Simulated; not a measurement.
**CHAl+ (doublet): correlated methods under varied settings**

Aim: run CHAl+ (doublet) at one geometry under a spread of methods and options, and see what each costs and gives.

Computed with an electronic-structure code, Gaussian basis. Level: the settings change from run to run.

13 further runs of the same task are left out: 2 for a known fault of the program, 8 that didn't finish, 3 set aside as unsound or not needed.

## (1) The system

The geometry is a PBE0/def2-TZVP stationary point (not a proven minimum) of the parent state, kept for this charge and spin.

3 atoms, charge 1, spin multiplicity 2.

Atoms are counted from 1 here; the program's logs count them from 0.

Bond lengths: Al1–C2 1.850 Å, C2–H3 1.096 Å. Angles: Al1–C2–H3 134.6°.

## (2) NEVPT2(1,2)/STO-3G

in.yaml

```yaml
crystal:
  periodic: [false, false, false]
  atoms:
    - {symbol: Al, position_ang: [0.000000, 0.033682, 0.621048]}
    - {symbol: C, position_ang: [0.000000, -0.124908, -1.222629]}
    - {symbol: H, position_ang: [0.000000, 0.586788, -2.055880]}
basis:
  gaussian: {orbitals: STO-3G}
total_charge: 1
magnetization: {spin_polarized: false, initial_magnetization: 1}
correlation: {method: sc_nevpt2, electrons: outside_noble_gas, active_space: {window: {electrons: 1, orbitals: 2}}}
```

Command:

```
$ dft run in.yaml --threads 1 --pin off --events-out ev --progress --plain --max-ram 2393MiB
```

The program printed:

```text
Functional definition: HF
  name "HF"
  cite "Fock, Z. Phys. 61, 126 (1930) doi:10.1007/BF01340294"
  parent pbe
  exchange = exact_x
  correlation = 0
169 factors; integrals over basis functions are off by at most 5.4e-5 eV
mean field evaluation 1: about -7521.4513 eV, gradient 3.0e1 eV
mean field evaluation 2: about -7521.4605 eV, gradient 3.0e1 eV
mean field evaluation 4: about -7526.5636 eV, gradient 1.0e1 eV
mean field evaluation 8: about -7527.2552 eV, gradient 2.2e-1 eV
mean field evaluation 16: about -7527.4059 eV, gradient 9.3e-5 eV
mean field evaluation 32: about -7525.4918 eV, gradient 6.8e0 eV
mean field evaluation 64: about -7527.4059 eV, gradient 8.0e-5 eV
mean field evaluation 96: about -7524.3138 eV, gradient 1.5e1 eV
mean field evaluation 128: about -7526.0317 eV, gradient 5.1e-2 eV
mean field evaluation 160: about -7527.8365 eV, gradient 1.2e0 eV
mean field -7527.87857003 eV, -276.6444348693 hartree, gradient 2.8e-6 eV, S^2 0.750000; 12 other end points of the search recorded, 0 dependent functions left out
reference -7527.87857003 eV, -276.6444348693 hartree; 10, 9 occupied and 5, 6 virtual orbitals, 169 factors
state -7527.87857003 eV, -276.6444348693 hartree
state -7527.87857003 eV, -276.6444348693 hartree; corrected -7529.48673915 eV, -276.7035339944 hartree
WARN: 1 active orbitals are nearly empty or full. The corrections depend on them more than the energy does, and are more stable in an active space without them
Total energy: -7529.48673915 eV, -276.7035339944 hartree
```

It took 0.39 s on 1 thread of Arm Neoverse V2, shared host.

From the report: 1 determinant; active occupations 1.00, 0.00. The report marks this result as in doubt.

## (3) CCSDT(Q)/B on ROHF/6-31G

in.yaml

```yaml
crystal:
  periodic: [false, false, false]
  atoms:
    - {symbol: Al, position_ang: [0.000000, 0.033682, 0.621048]}
    - {symbol: C, position_ang: [0.000000, -0.124908, -1.222629]}
    - {symbol: H, position_ang: [0.000000, 0.586788, -2.055880]}
basis:
  gaussian: {orbitals: 6-31G}
total_charge: 1
magnetization: {spin_polarized: false, initial_magnetization: 1}
correlation: {method: ccsdt_q_b, electrons: valence}
scf: {omitted_lower_state_checks: [cluster_reference]}
```

Same command.

The program printed:

```text
Functional definition: HF
  name "HF"
  cite "Fock, Z. Phys. 61, 126 (1930) doi:10.1007/BF01340294"
  parent pbe
  exchange = exact_x
  correlation = 0
these checks for a lower state are left out or cut short: cluster_reference
505 factors; integrals over basis functions are off by at most 1.5e-7 eV
mean field evaluation 1: about -7608.4523 eV, gradient 3.8e1 eV
mean field evaluation 2: about -7608.4542 eV, gradient 3.8e1 eV
mean field evaluation 4: about -7615.2628 eV, gradient 9.0e0 eV
mean field evaluation 8: about -7615.8613 eV, gradient 1.8e-1 eV
mean field evaluation 16: about -7615.5481 eV, gradient 6.6e0 eV
mean field evaluation 32: about -7603.0368 eV, gradient 2.4e1 eV
mean field evaluation 64: about -7608.4930 eV, gradient 2.7e1 eV
mean field evaluation 96: about -7615.5200 eV, gradient 1.0e0 eV
mean field evaluation 128: about -7614.8598 eV, gradient 4.3e0 eV
mean field evaluation 160: about -7616.1812 eV, gradient 5.5e-1 eV
mean field -7616.18590323 eV, -279.8896695076 hartree, gradient 1.5e-6 eV, S^2 0.750000; 11 other end points of the search recorded, 0 dependent functions left out
6 core orbitals not correlated: weight in the atoms' cores, before any rotation towards them, 1.000 or more for the frozen orbitals, at most 0.000 for the correlated occupied ones
reference -7616.18590323 eV, -279.8896695076 hartree; 4, 3 occupied and 14, 15 virtual orbitals, 505 factors
second order -2.35709318 eV of doubles, -0.02802963 eV of singles
cycle   1  -2.88755885 eV  change   -5.0e-1 eV  update   1.3e-1
cycle   2  -3.27746097 eV  change   -3.9e-1 eV  update   8.2e-2
cycle   3  -3.64515485 eV  change   -3.7e-1 eV  update   6.8e-2
cycle   4  -3.72406558 eV  change   -7.9e-2 eV  update   4.0e-2
cycle   5  -3.84096556 eV  change   -1.2e-1 eV  update   2.6e-2
cycle   6  -3.85130345 eV  change   -1.0e-2 eV  update   1.6e-2
cycle   7  -3.84557186 eV  change    5.7e-3 eV  update   1.1e-2
cycle   8  -3.88472796 eV  change   -3.9e-2 eV  update   8.9e-3
cycle   9  -3.86479975 eV  change    2.0e-2 eV  update   5.8e-3
cycle  10  -3.87670374 eV  change   -1.2e-2 eV  update   4.3e-3
cycle  11  -3.88085749 eV  change   -4.2e-3 eV  update   3.2e-3
cycle  12  -3.87890552 eV  change    2.0e-3 eV  update   2.8e-3
cycle  13  -3.87864268 eV  change    2.6e-4 eV  update   2.8e-3
cycle  14  -3.88166224 eV  change   -3.0e-3 eV  update   2.8e-3
cycle  15  -3.88221946 eV  change   -5.6e-4 eV  update   2.7e-3
cycle  16  -3.87982097 eV  change    2.4e-3 eV  update   2.6e-3
cycle  17  -3.87655553 eV  change    3.3e-3 eV  update   2.4e-3
cycle  18  -3.88202837 eV  change   -5.5e-3 eV  update   2.0e-3
cycle  19  -3.88025508 eV  change    1.8e-3 eV  update   2.5e-3
cycle  20  -3.87551745 eV  change    4.7e-3 eV  update   2.2e-3
cycle  21  -3.87387648 eV  change    1.6e-3 eV  update   1.2e-3
cycle  22  -3.87242766 eV  change    1.4e-3 eV  update   6.7e-4
cycle  23  -3.87223833 eV  change    1.9e-4 eV  update   2.4e-4
cycle  24  -3.87243902 eV  change   -2.0e-4 eV  update   9.7e-5
cycle  25  -3.87238658 eV  change    5.2e-5 eV  update   4.3e-5
cycle  26  -3.87222070 eV  change    1.7e-4 eV  update   2.6e-5
cycle  27  -3.87224784 eV  change   -2.7e-5 eV  update   1.7e-5
cycle  28  -3.87228013 eV  change   -3.2e-5 eV  update   8.8e-6
cycle  29  -3.87226723 eV  change    1.3e-5 eV  update   6.2e-6
cycle  30  -3.87226819 eV  change   -9.6e-7 eV  update   3.4e-6
cycle  31  -3.87226509 eV  change    3.1e-6 eV  update   1.7e-6
cycle  32  -3.87226460 eV  change    4.9e-7 eV  update   7.5e-7
cycle  33  -3.87226502 eV  change   -4.1e-7 eV  update   5.6e-7
cycle  34  -3.87226405 eV  change    9.7e-7 eV  update   4.6e-7
cycle  35  -3.87226371 eV  change    3.4e-7 eV  update   3.7e-7
perturbative correction -0.00629772 eV, -0.0002314369 hartree
Total energy: -7620.06446466 eV, -280.0322040111 hartree
Checks for a lower state left out: cluster_reference
```

Run time: 2.5 s. Hardware: 1 thread of Arm Neoverse V2, shared host.

From the report: correlation -3.8786 eV; T1 0.098; largest double amplitude 0.39.

## (4) BCCD on ROHF/def2-SVPD

in.yaml

```yaml
crystal:
  periodic: [false, false, false]
  atoms:
    - {symbol: Al, position_ang: [0.000000, 0.033682, 0.621048]}
    - {symbol: C, position_ang: [0.000000, -0.124908, -1.222629]}
    - {symbol: H, position_ang: [0.000000, 0.586788, -2.055880]}
basis:
  gaussian: {orbitals: def2-SVPD, fitting: {mean_field: def2-universal-jkfit}}
total_charge: 1
magnetization: {spin_polarized: false, initial_magnetization: 1}
correlation: {method: bccd, electrons: outside_noble_gas}
output: {forces: true}
```

The command is unchanged.

The program printed (excerpt; [...] marks lines left out):

```text
Functional definition: HF
  name "HF"
  cite "Fock, Z. Phys. 61, 126 (1930) doi:10.1007/BF01340294"
  parent pbe
[...]
221 factors; integrals over basis functions are off by at most 2.5e-1 eV
[...]
mean field -7614.20223165 eV, -279.8167709213 hartree, gradient 3.7e-6 eV, S^2 0.750000; 12 other end points of the search recorded, 0 dependent functions left out
[...]
determinant -7614.20223165 eV, -279.8167709213 hartree, with singles and doubles -7619.22849359 eV, -280.0014826410 hartree
determinant -7614.08238271 eV, -279.8123665541 hartree, with singles and doubles -7618.39978546 eV, -279.9710281789 hartree
determinant -7613.38215580 eV, -279.7866336899 hartree, with singles and doubles -7617.75764640 eV, -279.9474300036 hartree
unrestricted determinant -7615.91432550 eV, -279.8796892101 hartree, S^2 1.7081
6 core orbitals not correlated: weight in the atoms' cores, before any rotation towards them, 1.000 or more for the frozen orbitals, at most 0.000 for the correlated occupied ones
reference -7614.20223165 eV, -279.8167709213 hartree; 4, 3 occupied and 42, 43 virtual orbitals, 221 factors
second order -3.77230695 eV of doubles, -0.07005367 eV of singles
cycle   1  -5.01484488 eV  change   -1.1e-1 eV  update   9.3e-2
[...]
cycle  36  -5.27422057 eV  change    3.3e-8 eV  update   1.1e-7
[...]
Total energy: -7619.47645221 eV, -280.0105949522 hartree
Atom 0 at     0.000000     0.033682     0.621048 Å, force     0.000000    -0.019299     1.172736 eV/Å
Atom 1 at     0.000000    -0.124908    -1.222629 Å, force     0.000000     0.043696    -0.889980 eV/Å
Atom 2 at     0.000000     0.586788    -2.055880 Å, force    -0.000000    -0.024398    -0.282755 eV/Å
Dipole moment:     0.000000     0.065403     0.451526 e Å
```

Run time: 6.5 s. Hardware: 1 thread of Arm Neoverse V2, shared host.

From the report: correlation -5.2742 eV; largest double amplitude 0.05.

## (5) The runs in one table

 † marks a result that the program doubts.

| level | correlated | functions | energy (eV) | time |
| --- | --- | --- | --- | --- |
| NEVPT2(1,2)/STO-3G † | outside noble gas | 15 | -7529.4867 | 0.39 s |
| CCSDT(Q)/B on ROHF/6-31G | valence | 24 | -7620.0645 | 2.5 s |
| BCCD on ROHF/def2-SVPD | outside noble gas | 52 | -7619.4765 | 6.5 s |

## (6) Results

```
quantity                          value
    runs                              3
quickest   NEVPT2(1,2)/STO-3G †, 0.39 s
 slowest  BCCD on ROHF/def2-SVPD, 6.5 s
```

Total energies in different bases, with other cores or another treatment of relativity can't be set against each other. BCCD on ROHF/def2-SVPD took 17 times as long as NEVPT2(1,2)/STO-3G †; the jobs differ in more than the method.
